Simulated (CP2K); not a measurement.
# C3H4O2 (methylglyoxal): a chain of runs, part 2 of 2

CP2K 2026.2. The steps go on from the part before.

## Step 3: A short trajectory at AM1 (NVE dynamics) (run 2)

File molecule.xyz:

```xyz
9

C      7.235302     6.919621     6.943898
C      7.734863     7.835163     8.004477
O      8.695579     7.587143     8.737091
C      6.993083     9.144778     8.164901
O      6.001533     9.421553     7.495004
H      6.159729     6.680154     7.136927
H      7.827937     5.973962     6.916044
H      7.303848     7.430329     5.951018
H      7.414019     9.830327     8.933062
```

File qs.inp:

```
&global
  project qs
  run_type MD
  print_level LOW
  seed 4362
&end global

&force_eval
  method QS
  &dft
    &qs
      method AM1
      eps_default 1.0E-10
      &se
        &coulomb
          cutoff [angstrom] 50
          rc_range [angstrom] 0
        &end coulomb
        &exchange
          cutoff [angstrom] 50
          rc_range [angstrom] 0
        &end exchange
      &end se
    &end qs
    &poisson
      periodic NONE
      poisson_solver ANALYTIC
    &end poisson
    &scf
      scf_guess ATOMIC
      eps_scf 1.0E-06
      max_scf 100
      added_mos 2
      &diagonalization
        algorithm STANDARD
      &end diagonalization
      &mixing
        method DIRECT_P_MIXING
        alpha 0.4
      &end mixing
    &end scf
    ! extra output
    &print
      &moments
        periodic F
        reference COM
        max_moment 1
      &end moments
      &mulliken OFF
      &end mulliken
      &hirshfeld OFF
      &end hirshfeld
    &end print
  &end dft
  &subsys
    &cell
      abc 14.7 15.9 15
      periodic NONE
    &end cell
    &topology
      coord_file_name molecule.xyz
      coord_file_format XYZ
      &center_coordinates
      &end center_coordinates
    &end topology
  &end subsys
&end force_eval

! ionic moves
&motion
  &md
    ensemble NVE
    steps 50
    timestep 1
    temperature 500
  &end md
  ! extra output
  &print
    &trajectory
      &each
        md 1
      &end each
    &end trajectory
    &forces ON
      &each
        md 1
      &end each
    &end forces
    &restart OFF
    &end restart
    &restart_history OFF
    &end restart_history
  &end print
&end motion
```

Started as:

```
$ OMP_NUM_THREADS=1 cp2k.psmp -i qs.inp -o qs.out
```

Standard output:

```text
CP2K| version string:                                       CP2K version 2026.2
 CP2K| Input file name                                                    qs.inp

 GLOBAL| Basis set file name                                           BASIS_SET
 GLOBAL| Potential file name                                           POTENTIAL
 GLOBAL| Coordinate file name                                       molecule.xyz
 GLOBAL| Method name                                                        CP2K
 GLOBAL| Project name                                                         qs
 GLOBAL| Run type                                                             MD
 GLOBAL| FFT library                                                       FFTW3
 GLOBAL| Diagonalization library                                       ScaLAPACK
 GLOBAL| Global print level                                                  LOW
 GLOBAL| Total number of message passing processes                             1
 GLOBAL| Number of threads for this process                                    1
 GLOBAL| CPU model name                                                  UNKNOWN

 GENERATE|  Preliminary Number of Bonds generated:                             0
 GENERATE|  Achieved consistency in connectivity generation.

                                   2008 - 2015

 SEMIEMPIRICAL|                             Coulomb Integral cutoff/taper values
 SEMIEMPIRICAL| Cutoff [a.u.]                                             94.486
 SEMIEMPIRICAL| Taper  [a.u.]                                             94.486
 SEMIEMPIRICAL| Range  [a.u.]                                              0.000

 SEMIEMPIRICAL|                            Exchange Integral cutoff/taper values
 SEMIEMPIRICAL| Cutoff [a.u.]                                             94.486
 SEMIEMPIRICAL| Taper  [a.u.]                                             94.486
 SEMIEMPIRICAL| Range  [a.u.]                                              0.000

 TOTAL NUMBERS AND MAXIMUM NUMBERS

  Total number of            - Atomic kinds:                                   3
                             - Atoms:                                          9
                             - Shell sets:                                    14
                             - Shells:                                        14
                             - Primitive Cartesian functions:                 84
                             - Cartesian basis functions:                     24
                             - Spherical basis functions:                     24

  Maximum angular momentum of the orbital basis functions:                     1

 SCF PARAMETERS         Density guess:                                    ATOMIC
                        --------------------------------------------------------
                        max_scf:                                             100
                        max_scf_history:                                       0
                        max_diis:                                              4
                        --------------------------------------------------------
                        eps_scf:                                        1.00E-06
                        eps_scf_history:                                0.00E+00
                        eps_diis:                                       1.00E-01
                        eps_eigval:                                     1.00E-05
                        --------------------------------------------------------
                        level_shift [a.u.]:                             0.000000
                        added MOs                                         2    0
                        --------------------------------------------------------
                        Mixing method:                           DIRECT_P_MIXING
                        --------------------------------------------------------
                        No outer SCF

 MD_PAR| Molecular dynamics protocol (MD input parameters)
 MD_PAR| Ensemble type                                                       NVE
 MD_PAR| Number of time steps                                                 50
 MD_PAR| Time step [fs]                                                 1.000000
 MD_PAR| Temperature [K]                                              500.000000
 MD_PAR| Temperature tolerance [K]                                      0.000000
 MD_PAR| Print MD information every                                    1 step(s)
 MD_PAR| File type   Print frequency [steps]                          File names
 MD_PAR| Coordinates          1                                     qs-pos-1.xyz
 MD_PAR| Velocities           1                                     qs-vel-1.xyz
 MD_PAR| Energies             1                                        qs-1.ener
 MD_PAR| Dump                20                                     qs-1.restart

 ROT| Rotational analysis information
 ROT| Principal axes and moments of inertia [a.u.]
 ROT|                           1                   2                   3
 ROT| Eigenvalues      3.56285115014E+05   7.46564217847E+05   1.08115247324E+06
 ROT|      x              0.694692053521      0.388135245458     -0.605602164798
 ROT|      y             -0.697928261052      0.567450327561     -0.436916774886
 ROT|      z              0.174066347121      0.726189477330      0.665093790240
 ROT| Number of rotovibrational vectors                                        6

[... 49 lines left out ...]
  *** SCF run converged in    18 steps ***
[... 57 lines left out ...]
  *** SCF run converged in    11 steps ***
[... 60 lines left out ...]
  *** SCF run converged in    10 steps ***
[... 60 lines left out ...]
  *** SCF run converged in    10 steps ***
[... 60 lines left out ...]
  *** SCF run converged in    10 steps ***
[... 60 lines left out ...]
  *** SCF run converged in    10 steps ***
[... 61 lines left out ...]
  *** SCF run converged in    11 steps ***
[... 59 lines left out ...]
  *** SCF run converged in     9 steps ***
[... 60 lines left out ...]
  *** SCF run converged in    10 steps ***
[... 60 lines left out ...]
  *** SCF run converged in    10 steps ***
[... 60 lines left out ...]
  *** SCF run converged in    10 steps ***
[... 60 lines left out ...]
  *** SCF run converged in    10 steps ***
[... 60 lines left out ...]
  *** SCF run converged in    10 steps ***
[... 60 lines left out ...]
  *** SCF run converged in    10 steps ***
[... 60 lines left out ...]
  *** SCF run converged in    10 steps ***
[... 60 lines left out ...]
  *** SCF run converged in    10 steps ***
[... 60 lines left out ...]
  *** SCF run converged in    10 steps ***
[... 62 lines left out ...]
  *** SCF run converged in    12 steps ***
[... 62 lines left out ...]
  *** SCF run converged in    12 steps ***
[... 62 lines left out ...]
  *** SCF run converged in    12 steps ***
[... 62 lines left out ...]
  *** SCF run converged in    12 steps ***
[... 62 lines left out ...]
  *** SCF run converged in    12 steps ***
[... 63 lines left out ...]
  *** SCF run converged in    12 steps ***
[... 62 lines left out ...]
  *** SCF run converged in    12 steps ***
[... 62 lines left out ...]
  *** SCF run converged in    12 steps ***
[... 62 lines left out ...]
  *** SCF run converged in    12 steps ***
[... 62 lines left out ...]
  *** SCF run converged in    12 steps ***
[... 62 lines left out ...]
  *** SCF run converged in    12 steps ***
[... 62 lines left out ...]
  *** SCF run converged in    12 steps ***
[... 62 lines left out ...]
  *** SCF run converged in    12 steps ***
[... 62 lines left out ...]
  *** SCF run converged in    12 steps ***
[... 60 lines left out ...]
  *** SCF run converged in    10 steps ***
[... 60 lines left out ...]
  *** SCF run converged in    10 steps ***
[... 62 lines left out ...]
  *** SCF run converged in    12 steps ***
[... 62 lines left out ...]
  *** SCF run converged in    12 steps ***
[... 62 lines left out ...]
  *** SCF run converged in    12 steps ***
[... 61 lines left out ...]
  *** SCF run converged in    11 steps ***
[... 60 lines left out ...]
  *** SCF run converged in    10 steps ***
[... 60 lines left out ...]
  *** SCF run converged in    10 steps ***
[... 60 lines left out ...]
  *** SCF run converged in    10 steps ***
[... 60 lines left out ...]
  *** SCF run converged in    10 steps ***
[... 60 lines left out ...]
  *** SCF run converged in    10 steps ***
[... 60 lines left out ...]
  *** SCF run converged in    10 steps ***
[... 1 line left out ...]
  Core-core repulsion energy [eV]:                           2024.85044681398722
  Core Hamiltonian energy [eV]:                             -1735.98575741984791
  Two-electron integral energy [eV]:                        -2736.68303283971682
  Electronic energy [eV]:                                   -3104.32727383970678

  Total energy [eV]:                                        -1079.47682702571933

  Atomic reference energy [eV]:                              1076.66647403883530
  Heat of formation [kcal/mol]:                               -64.80828461330736

 SE_DIPOLE| Dipole type                                             non-periodic
 SE_DIPOLE| Moment [a.u.]          -0.06202783       0.11694724       0.39504949
 SE_DIPOLE| Moment [Debye]         -0.15765901       0.29725020       1.00411556
 SE_DIPOLE| Derivative [a.u.]      -0.00036403       0.00011603      -0.00001750

 ENERGY| Total FORCE_EVAL ( QS ) energy [hartree]            -39.670045180949160

 MD| ***************************************************************************
 MD| Step number                                                              49
 MD| Time [fs]                                                         49.000000
 MD| Conserved quantity [hartree]                            -0.396562697268E+02
 MD| ---------------------------------------------------------------------------
 MD|                                          Instantaneous             Averages
 MD| CPU time per MD step [s]                      0.015532             0.016675
 MD| Energy drift per atom [K]           0.153081240506E+01   0.794524006763E+01
 MD| Potential energy [hartree]         -0.396700451809E+02  -0.396655856068E+02
 MD| Kinetic energy [hartree]            0.137754541139E-01   0.950110419778E-02
 MD| Temperature [K]                             414.279921           285.734079
 MD| ***************************************************************************
 MD| Estimated peak process memory after this step [MiB]                     141

 --------------------------
 MD STEP:           50 / 50
 --------------------------

 Extrapolation method: ASPC

 Number of electrons:                                                         28
 Number of occupied orbitals:                                                 14
 Number of molecular orbitals:                                                16

 Number of orbital functions:                                                 24
 Number of independent orbital functions:                                     24

 SCF WAVEFUNCTION OPTIMIZATION

  Step     Update method      Time    Convergence         Total energy    Change
  ------------------------------------------------------------------------------
     1 P_Mix/Diag. 0.40E+00    0.0     0.00201256       -39.6692459986 -3.97E+01
     2 P_Mix/Diag. 0.40E+00    0.0     0.00155729       -39.6692521391 -6.14E-06
     3 DIIS/Diag.  0.17E-03    0.0     0.00205256       -39.6692568111 -4.67E-06
     4 DIIS/Diag.  0.83E-04    0.0     0.00019897       -39.6692673812 -1.06E-05
     5 DIIS/Diag.  0.12E-03    0.0     0.00012717       -39.6692672102  1.71E-07
     6 DIIS/Diag.  0.10E-03    0.0     0.00077820       -39.6692673172 -1.07E-07
     7 DIIS/Diag.  0.73E-05    0.0     0.00007010       -39.6692676050 -2.88E-07
     8 DIIS/Diag.  0.16E-05    0.0     0.00000828       -39.6692676076 -2.53E-09
     9 DIIS/Diag.  0.65E-06    0.0     0.00000289       -39.6692676077 -8.76E-11
    10 DIIS/Diag.  0.33E-06    0.0     0.00000081       -39.6692676077 -1.04E-11

  *** SCF run converged in    10 steps ***

  Core-core repulsion energy [eV]:                           2024.90822336071460
  Core Hamiltonian energy [eV]:                             -1736.35155105380636
  Two-electron integral energy [eV]:                        -2736.02468097497604
  Electronic energy [eV]:                                   -3104.36389154129438

  Total energy [eV]:                                        -1079.45566818058001

  Atomic reference energy [eV]:                              1076.66647403883530
  Heat of formation [kcal/mol]:                               -64.32035001424447

 SE_DIPOLE| Dipole type                                             non-periodic
 SE_DIPOLE| Moment [a.u.]          -0.08120567       0.10887864       0.38794045
 SE_DIPOLE| Moment [Debye]         -0.20640419       0.27674188       0.98604618
 SE_DIPOLE| Derivative [a.u.]      -0.00038500       0.00013444      -0.00000650

 ENERGY| Total FORCE_EVAL ( QS ) energy [hartree]            -39.669267607664786

 MD| ***************************************************************************
 MD| Step number                                                              50
 MD| Time [fs]                                                         50.000000
 MD| Conserved quantity [hartree]                            -0.396561403045E+02
 MD| ---------------------------------------------------------------------------
 MD|                                          Instantaneous             Averages
 MD| CPU time per MD step [s]                      0.015546             0.016652
 MD| Energy drift per atom [K]           0.607173314463E+01   0.790776992917E+01
 MD| Potential energy [hartree]         -0.396692676077E+02  -0.396656592469E+02
 MD| Kinetic energy [hartree]            0.131273031468E-01   0.957362817676E-02
 MD| Temperature [K]                             394.787574           287.915149
 MD| ***************************************************************************
 MD| Estimated peak process memory after this step [MiB]                     141

 MEMORY| Estimated peak process memory [MiB]                                 141

 -------------------------------------------------------------------------------
 -                                                                             -
 -                                T I M I N G                                  -
 -                                                                             -
 -------------------------------------------------------------------------------
 SUBROUTINE                       CALLS  ASD         SELF TIME        TOTAL TIME
                                MAXIMUM       AVERAGE  MAXIMUM  AVERAGE  MAXIMUM
 CP2K                                 1  1.0    0.002    0.002    0.842    0.842
 qs_mol_dyn_low                       1  2.0    0.004    0.004    0.836    0.836
 qs_forces                           51  4.0    0.002    0.002    0.739    0.739
 velocity_verlet                     50  3.0    0.005    0.005    0.725    0.725
 qs_energies                         51  5.0    0.002    0.002    0.673    0.673
 scf_env_do_scf                      51  6.0    0.001    0.001    0.592    0.592
 scf_env_do_scf_inner_loop          562  7.0    0.018    0.018    0.591    0.591
 qs_scf_new_mos                     562  8.0    0.003    0.003    0.405    0.405
 calculate_dm_sparse                612  9.0    0.002    0.002    0.272    0.272
 cp_dbcsr_plus_fm_fm_t              612 10.0    0.004    0.004    0.269    0.269
 dbcsr_multiply_generic             612 11.0    0.012    0.012    0.200    0.200
 rebuild_ks_matrix                  613  8.7    0.001    0.001    0.152    0.152
 build_se_fock_matrix               613  9.7    0.004    0.004    0.151    0.151
 qs_ks_update_qs_env                562  8.0    0.001    0.001    0.133    0.133
 build_fock_matrix_coulomb          613 10.7    0.036    0.036    0.111    0.111
 -------------------------------------------------------------------------------

 -------------------------------------------------------------------------------
```

It took 1 s on 1 thread of Arm Neoverse V2, shared host.

The path in brief:

| step | potential energy change (eV) | largest force (eV/Å) | temperature (K) |
| --- | --- | --- | --- |
| 0 | 0.0000 | 0.0121 | 500 |
| 3 | 0.2019 | 1.8739 | 288 |
| 6 | 0.2048 | 2.2591 | 277 |
| 9 | 0.2737 | 3.0531 | 207 |
| 12 | 0.1845 | 2.9750 | 302 |
| 15 | 0.1663 | 2.0765 | 322 |
| 18 | 0.2345 | 3.0848 | 250 |
| 21 | 0.1731 | 2.8943 | 312 |
| 24 | 0.2106 | 2.9960 | 277 |
| 27 | 0.1186 | 2.6152 | 371 |
| 30 | 0.2432 | 3.1659 | 243 |
| 33 | 0.1655 | 1.7083 | 322 |
| 36 | 0.2077 | 3.0570 | 279 |
| 39 | 0.1810 | 2.2462 | 305 |
| 42 | 0.2431 | 1.7933 | 236 |
| 45 | 0.3215 | 4.5038 | 156 |
| 48 | 0.1311 | 2.9580 | 359 |
| 50 | 0.0999 | 1.5179 | 395 |

## Step 4: Summary of results

This closing draws on all 2 parts.

| quantity | value |
| --- | --- |
| run 1, AM1: total energy at the end | -39.67294 Eh |
| run 1, AM1: dipole moment | 0.63 D |
| run 1, AM1: heat of formation | -66.6 kcal/mol |
| run 2, AM1: potential energy of the last frame | -39.66927 Eh |

What this shows: The optimisation (run 1, AM1) took 6 steps. At AM1: The measured heat of formation at 298 K is -64.8 kcal/mol (CRC Handbook of Chemistry and Physics); the method is off by -1.9 kcal/mol. The run spans only 50 fs, so it is not equilibrated: the temperature averages 287 K over its second half, against 500 K at the start, as kinetic energy flows into the vibrations of a start near a minimum.
